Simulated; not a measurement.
SiC, first-principles data

SiC:
```
CELL_PARAMETERS angstrom
      3.07292     0.00000     0.00000
     -1.53646     2.66123     0.00000
      0.00000     0.00000    10.05648
ATOMIC_POSITIONS crystal
  Si 0.66667 0.33333 0.93785
  Si 0.33333 0.66667 0.43785
  Si 0.00000 0.00000 0.68794
  Si 0.00000 0.00000 0.18794
  C  0.66667 0.33333 0.74978
  C  0.33333 0.66667 0.24978
  C  0.00000 0.00000 0.50042
  C  0.00000 0.00000 0.00042
```

Space group P6_3mc (No. 186), 4H polytype; conventional cell a = b = 3.073 Å, c = 10.056 Å, α = β = 90.00°, γ = 120.00°.

Method: DFT-HSE06 with PAW potentials. Structure relaxed to zero pressure with the same functional. Other levels are named where they apply.

### Cell and energy

| Item | Value |
|---|---|
| Volume per atom | 10.28 Å³ |
| Density | 3.24 g/cm³ |

### Electronic structure

| Property | Result |
|---|---|
| Band gap | 3.15 eV (indirect) |
| Valence-band maximum | at Γ |
| Conduction-band minimum | at M (3 equivalent valleys) |
| Smallest direct gap on the standard path | 4.38 eV |

### Mechanics

| Item | Result |
|---|---|
| Bulk modulus (Birch–Murnaghan fit) | 233 GPa |
| Pressure derivative B′ | 3.8 |

### Charges

| Property | Value |
|---|---|
| Bader charges | Si +2.86 to +2.87, C -2.87 to -2.86 e |

Measured values beside these (the calculation is for a static lattice, so differences also hold thermal and zero-point effects unless the basis says static lattice):

| quantity | measured | HSE06 | basis and source |
|---|---|---|---|
| gap (eV) | 3.26 | 3.15 | temperature not stated; as given in Daiki Deguchi, Kazunori Sato, Hiori Kino et al., Japanese Journal of Applied Physics (2016), arXiv:1512.06930 |

The cell was relaxed with HSE06 under the symmetry of its start. The hybrid was solved on a coarse mesh, the path and, where they were found, the r²SCAN edge points; its band edges are the extreme levels among these.

Potentials: the later of the program's two PAW sets.
